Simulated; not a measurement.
# SiH3+ (singlet): one geometry, many settings at scale of all distances = 0.864

What do other methods and options give for SiH3+ (singlet) at this geometry, and how long do they take?

The runs use an electronic-structure code, Gaussian basis; the settings change from run to run.

8 further runs of the same task are left out: 2 for a known fault of the program, 6 that didn't finish.

## (1) The system

The geometry derives from a PBE0/def2-TZVP stationary point (not a proven minimum). All distances are scaled together.

4 atoms, charge 1, spin multiplicity 1.

Atoms are counted from 1 here; the program's logs count them from 0.

Bond lengths: Si1–H2 1.272 Å, Si1–H3 1.272 Å, Si1–H4 1.272 Å. Angles: H2–Si1–H3 120.0°, H2–Si1–H4 120.0°, H3–Si1–H4 120.0°.

## (2) CCSD on UHF/def2-TZVP

Input file in.yaml:

```yaml
crystal:
  periodic: [false, false, false]
  atoms:
    - {symbol: Si, position_ang: [0.000000, 0.000000, 0.000000]}
    - {symbol: H, position_ang: [1.271759, 0.012292, -0.000083]}
    - {symbol: H, position_ang: [-0.646525, 1.095226, -0.002510]}
    - {symbol: H, position_ang: [-0.625234, -1.107519, 0.002593]}
basis:
  gaussian: {orbitals: def2-TZVP, fitting: {mean_field: def2-universal-jkfit}}
total_charge: 1
magnetization: {spin_polarized: true, initial_magnetization: 0}
correlation: {method: ccsd, electrons: all}
```

The run is started by

```console
dft run in.yaml --threads 1 --pin off --events-out ev --progress --plain --max-ram 2393MiB
```

The log of the run:

```text
Functional definition: HF
  name "HF"
  cite "Fock, Z. Phys. 61, 126 (1930) doi:10.1007/BF01340294"
  parent pbe
  exchange = exact_x
  correlation = 0
182 factors; integrals over basis functions are off by at most 3.8e-1 eV
mean field evaluation 1: about -7899.2189 eV, gradient 7.0e0 eV
mean field evaluation 2: about -7899.5944 eV, gradient 1.8e0 eV
mean field evaluation 4: about -7899.6259 eV, gradient 6.6e-2 eV
mean field evaluation 8: about -7899.5946 eV, gradient 1.8e0 eV
mean field -7899.62592114 eV, -290.3058980432 hartree, gradient 6.3e-7 eV, S^2 0.000000; 0 other end points of the search recorded, 0 dependent functions left out
reference -7899.62592114 eV, -290.3058980432 hartree; 8, 8 occupied and 47, 47 virtual orbitals, 182 factors
second order -5.37091797 eV of doubles, -0.00000000 eV of singles
cycle   1  -5.86890832 eV  change   -5.0e-1 eV  update   4.5e-2
cycle   2  -6.05541369 eV  change   -1.9e-1 eV  update   1.4e-2
cycle   3  -6.05483083 eV  change    5.8e-4 eV  update   2.9e-3
cycle   4  -6.05465090 eV  change    1.8e-4 eV  update   8.8e-4
cycle   5  -6.05455781 eV  change    9.3e-5 eV  update   2.0e-4
cycle   6  -6.05452040 eV  change    3.7e-5 eV  update   4.1e-5
cycle   7  -6.05453515 eV  change   -1.5e-5 eV  update   1.1e-5
Total energy: -7905.68045629 eV, -290.5283981061 hartree
```

Wall time 0.69 s (1 thread of Arm Neoverse V2, shared host).

From the report: ⟨S²⟩ of the determinant 0.000 (pure singlet: 0.00); correlation -6.0545 eV; T1 0.005; largest double amplitude 0.04.

## (3) BCCD(T) on UHF/def2-SVP

Changes to in.yaml since step 2:

```diff
@@ -8,5 +8,6 @@
 basis:
-  gaussian: {orbitals: def2-TZVP, fitting: {mean_field: def2-universal-jkfit}}
+  gaussian: {orbitals: def2-SVP}
 total_charge: 1
 magnetization: {spin_polarized: true, initial_magnetization: 0}
-correlation: {method: ccsd, electrons: all}
+correlation: {method: bccd_t, electrons: outside_noble_gas}
+accuracy: high
```

Launched as before.

The log of the run:

```text
Functional definition: HF
  name "HF"
  cite "Fock, Z. Phys. 61, 126 (1930) doi:10.1007/BF01340294"
  parent pbe
  exchange = exact_x
  correlation = 0
622 factors; integrals over basis functions are off by at most 3.4e-9 eV
mean field evaluation 1: about -7896.3551 eV, gradient 6.2e0 eV
mean field evaluation 2: about -7896.3582 eV, gradient 6.2e0 eV
mean field evaluation 4: about -7896.6934 eV, gradient 1.5e-1 eV
mean field evaluation 8: about -7896.6936 eV, gradient 4.2e-6 eV
mean field -7896.69364522 eV, -290.1981388905 hartree, gradient 7.2e-9 eV, S^2 0.000000; 0 other end points of the search recorded, 0 dependent functions left out
5 core orbitals not correlated: weight in the atoms' cores, before any rotation towards them, 1.000 or more for the frozen orbitals, at most 0.000 for the correlated occupied ones
reference -7896.69364522 eV, -290.1981388905 hartree; 3, 3 occupied and 25, 25 virtual orbitals, 622 factors
second order -2.27286872 eV of doubles, -0.00000000 eV of singles
cycle   1  -2.75078606 eV  change   -4.8e-1 eV  update   4.3e-2
cycle   2  -2.90908113 eV  change   -1.6e-1 eV  update   1.4e-2
cycle   3  -2.90902443 eV  change    5.7e-5 eV  update   2.5e-3
cycle   4  -2.90889252 eV  change    1.3e-4 eV  update   5.3e-4
cycle   5  -2.90870797 eV  change    1.8e-4 eV  update   1.4e-4
cycle   6  -2.90868981 eV  change    1.8e-5 eV  update   2.7e-5
cycle   7  -2.90870735 eV  change   -1.8e-5 eV  update   6.1e-6
cycle   8  -2.90870526 eV  change    2.1e-6 eV  update   1.4e-6
cycle   9  -2.90870524 eV  change    2.0e-8 eV  update   3.4e-7
cycle  10  -2.90870538 eV  change   -1.4e-7 eV  update   6.5e-8
cycle  11  -2.90870539 eV  change   -1.0e-8 eV  update   1.9e-8
cycle  12  -2.90870537 eV  change    1.7e-8 eV  update   1.1e-8
cycle  13  -2.90870524 eV  change    1.3e-7 eV  update   5.6e-8
cycle  14  -2.90870520 eV  change    3.7e-8 eV  update   2.0e-8
cycle  15  -2.90870519 eV  change    3.7e-9 eV  update   3.5e-9
cycle  16  -2.90870519 eV  change   1.5e-10 eV  update  8.6e-10
cycle  17  -2.90870519 eV  change   2.1e-10 eV  update  2.1e-10
perturbative correction -0.03369771 eV, -0.0012383680 hartree
Total energy: -7899.63604812 eV, -290.3062702028 hartree
```

Wall time 0.69 s (1 thread of Arm Neoverse V2, shared host).

From the report: ⟨S²⟩ of the determinant 0.000 (pure singlet: 0.00); correlation -2.9424 eV; largest double amplitude 0.04.

## (4) BCCD(T) on RHF/cc-pVTZ

Changes to in.yaml since step 3:

```diff
@@ -8,6 +8,6 @@
 basis:
-  gaussian: {orbitals: def2-SVP}
+  gaussian: {orbitals: cc-pVTZ}
 total_charge: 1
-magnetization: {spin_polarized: true, initial_magnetization: 0}
+magnetization: {spin_polarized: false}
 correlation: {method: bccd_t, electrons: outside_noble_gas}
-accuracy: high
+scf: {lower_state_search: off}
```

The command is unchanged.

The log of the run:

```text
Functional definition: HF
  name "HF"
  cite "Fock, Z. Phys. 61, 126 (1930) doi:10.1007/BF01340294"
  parent pbe
  exchange = exact_x
  correlation = 0
these checks for a lower state are left out or cut short: stability, starts, cluster_reference, orbital_swaps, neighbouring_geometries, increment
429 factors; integrals over basis functions are off by at most 1.5e-3 eV
mean field evaluation 1: about -7899.2654 eV, gradient 9.9e0 eV
mean field evaluation 2: about -7899.2698 eV, gradient 9.9e0 eV
mean field evaluation 4: about -7899.6742 eV, gradient 3.4e-1 eV
mean field evaluation 8: about -7899.6751 eV, gradient 1.0e-4 eV
mean field -7899.67509605 eV, -290.3077051877 hartree, gradient 2.0e-6 eV, S^2 0.000000; 0 other end points of the search recorded, 0 dependent functions left out
5 core orbitals not correlated: weight in the atoms' cores, before any rotation towards them, 1.000 or more for the frozen orbitals, at most 0.000 for the correlated occupied ones
reference -7899.67509605 eV, -290.3077051877 hartree; 3, 3 occupied and 68, 68 virtual orbitals, 429 factors
second order -2.79234441 eV of doubles, -0.00000000 eV of singles
cycle   1  -3.24958499 eV  change   -4.6e-1 eV  update   4.3e-2
cycle   2  -3.40835626 eV  change   -1.6e-1 eV  update   1.4e-2
cycle   3  -3.40868123 eV  change   -3.2e-4 eV  update   2.6e-3
cycle   4  -3.40795233 eV  change    7.3e-4 eV  update   6.6e-4
cycle   5  -3.40775653 eV  change    2.0e-4 eV  update   1.9e-4
cycle   6  -3.40776468 eV  change   -8.1e-6 eV  update   3.8e-5
cycle   7  -3.40777755 eV  change   -1.3e-5 eV  update   8.8e-6
cycle   8  -3.40777722 eV  change    3.3e-7 eV  update   2.3e-6
perturbative correction -0.04980790 eV, -0.0018304067 hartree
Total energy: -7903.13268117 eV, -290.4347690974 hartree
Checks for a lower state left out: stability, starts, cluster_reference, orbital_swaps, neighbouring_geometries, increment
```

Run time: 0.69 s. Hardware: 1 thread of Arm Neoverse V2, shared host.

From the report: correlation -3.4576 eV; largest double amplitude 0.04.

## (5) MRCISD+Q(relaxed)(2,4)/STO-3G

Changes to in.yaml since step 4:

```diff
@@ -8,6 +8,4 @@
 basis:
-  gaussian: {orbitals: cc-pVTZ}
+  gaussian: {orbitals: STO-3G}
 total_charge: 1
-magnetization: {spin_polarized: false}
-correlation: {method: bccd_t, electrons: outside_noble_gas}
-scf: {lower_state_search: off}
+correlation: {method: fic_mrcisd_q_relaxed, electrons: outside_noble_gas, active_space: {window: {electrons: 2, orbitals: 4}}}
```

Same command.

The log of the run:

```text
Functional definition: HF
  name "HF"
  cite "Fock, Z. Phys. 61, 126 (1930) doi:10.1007/BF01340294"
  parent pbe
  exchange = exact_x
  correlation = 0
128 factors; integrals over basis functions are off by at most 2.2e-5 eV
mean field evaluation 1: about -7810.4371 eV, gradient 5.6e0 eV
mean field evaluation 2: about -7810.4360 eV, gradient 5.6e0 eV
mean field evaluation 4: about -7810.5735 eV, gradient 1.1e-1 eV
mean field evaluation 8: about -7810.5735 eV, gradient 2.1e-6 eV
mean field -7810.57352324 eV, -287.0332827822 hartree, gradient 2.1e-6 eV, S^2 0.000000; 0 other end points of the search recorded, 0 dependent functions left out
reference -7810.57352324 eV, -287.0332827822 hartree; 8, 8 occupied and 4, 4 virtual orbitals, 128 factors
state -7810.93100785 eV, -287.0464200994 hartree
contracted CI cycle   1: correlation 0.00000000 eV, 0.0000000000 hartree, residual 5.89e0 eV
contracted CI cycle   2: correlation -0.78881989 eV, -0.0289885962 hartree, residual 9.00e-1 eV
contracted CI cycle   3: correlation -0.80519205 eV, -0.0295902620 hartree, residual 1.82e-1 eV
contracted CI cycle   4: correlation -0.80600779 eV, -0.0296202399 hartree, residual 6.03e-2 eV
contracted CI cycle   5: correlation -0.80610016 eV, -0.0296236344 hartree, residual 2.40e-2 eV
contracted CI cycle   6: correlation -0.80611522 eV, -0.0296241879 hartree, residual 8.74e-3 eV
contracted CI cycle   7: correlation -0.80611697 eV, -0.0296242524 hartree, residual 1.91e-3 eV
contracted CI cycle   8: correlation -0.80611705 eV, -0.0296242553 hartree, residual 4.72e-4 eV
state -7810.93100785 eV, -287.0464200994 hartree; corrected -7811.75267915 eV, -287.0766159628 hartree
Total energy: -7811.75267915 eV, -287.0766159628 hartree
```

It took 0.33 s on 1 thread of Arm Neoverse V2, shared host.

From the report: 6 determinants; active occupations 1.98, 0.02, 0.00, 0.00.

## (6) MRCISD+Q(relaxed)(2,8)/6-31G

Changes to in.yaml since step 5:

```diff
@@ -8,4 +8,4 @@
 basis:
-  gaussian: {orbitals: STO-3G}
+  gaussian: {orbitals: 6-31G}
 total_charge: 1
-correlation: {method: fic_mrcisd_q_relaxed, electrons: outside_noble_gas, active_space: {window: {electrons: 2, orbitals: 4}}}
+correlation: {method: fic_mrcisd_q_relaxed, electrons: outside_noble_gas, active_space: {window: {electrons: 2, orbitals: 8}}}
```

Launched as before.

The log of the run:

```text
Functional definition: HF
  name "HF"
  cite "Fock, Z. Phys. 61, 126 (1930) doi:10.1007/BF01340294"
  parent pbe
  exchange = exact_x
  correlation = 0
236 factors; integrals over basis functions are off by at most 1.5e-4 eV
mean field evaluation 1: about -7897.2255 eV, gradient 6.5e0 eV
mean field evaluation 2: about -7897.2237 eV, gradient 6.5e0 eV
mean field evaluation 4: about -7897.4219 eV, gradient 7.6e-2 eV
mean field evaluation 8: about -7897.4218 eV, gradient 4.1e-6 eV
mean field -7897.42182663 eV, -290.2248990640 hartree, gradient 4.1e-6 eV, S^2 0.000000; 0 other end points of the search recorded, 0 dependent functions left out
reference -7897.42182663 eV, -290.2248990640 hartree; 8, 8 occupied and 11, 11 virtual orbitals, 236 factors
state -7897.86868353 eV, -290.2413207519 hartree
contracted CI cycle   1: correlation 0.00000000 eV, 0.0000000000 hartree, residual 7.47e0 eV
contracted CI cycle   2: correlation -0.98911257 eV, -0.0363492164 hartree, residual 2.05e0 eV
contracted CI cycle   3: correlation -1.07580772 eV, -0.0395352045 hartree, residual 5.62e-1 eV
contracted CI cycle   4: correlation -1.08283998 eV, -0.0397936355 hartree, residual 1.77e-1 eV
contracted CI cycle   5: correlation -1.08347187 eV, -0.0398168566 hartree, residual 6.56e-2 eV
contracted CI cycle   6: correlation -1.08356173 eV, -0.0398201591 hartree, residual 2.89e-2 eV
contracted CI cycle   7: correlation -1.08357872 eV, -0.0398207835 hartree, residual 1.33e-2 eV
contracted CI cycle   8: correlation -1.08358238 eV, -0.0398209180 hartree, residual 5.47e-3 eV
contracted CI cycle   9: correlation -1.08358305 eV, -0.0398209427 hartree, residual 2.20e-3 eV
contracted CI cycle  10: correlation -1.08358315 eV, -0.0398209464 hartree, residual 7.19e-4 eV
state -7897.86868353 eV, -290.2413207519 hartree; corrected -7898.97831861 eV, -290.2820990890 hartree
WARN: 3 active orbitals are nearly empty or full. The corrections depend on them more than the energy does, and are more stable in an active space without them
Total energy: -7898.97831861 eV, -290.2820990890 hartree
```

Run time: 2.3 s. Hardware: 1 thread of Arm Neoverse V2, shared host.

From the report: 30 determinants; active occupations 1.98, 0.01, 0.00, 0.00, 0.00, 0.00, 0.00, 0.00. The report marks this result as in doubt.

## (7) The runs in one table

 † marks a result that the program doubts.

```
                         level         correlated  functions  energy (eV)    time
         CCSD on UHF/def2-TZVP                all         55   -7905.6805  0.69 s
       BCCD(T) on UHF/def2-SVP  outside noble gas         33   -7899.6360  0.69 s
        BCCD(T) on RHF/cc-pVTZ  outside noble gas         76   -7903.1327  0.69 s
 MRCISD+Q(relaxed)(2,4)/STO-3G  outside noble gas         12   -7811.7527  0.33 s
MRCISD+Q(relaxed)(2,8)/6-31G †  outside noble gas         19   -7898.9783   2.3 s
```

## (8) Summary of results

```
quantity                                  value
    runs                                      5
quickest  MRCISD+Q(relaxed)(2,4)/STO-3G, 0.33 s
 slowest  MRCISD+Q(relaxed)(2,8)/6-31G †, 2.3 s
```

In words: Total energies in different bases, with other cores or another treatment of relativity can't be set against each other. MRCISD+Q(relaxed)(2,8)/6-31G † took 7 times as long as MRCISD+Q(relaxed)(2,4)/STO-3G; the jobs differ in more than the method.
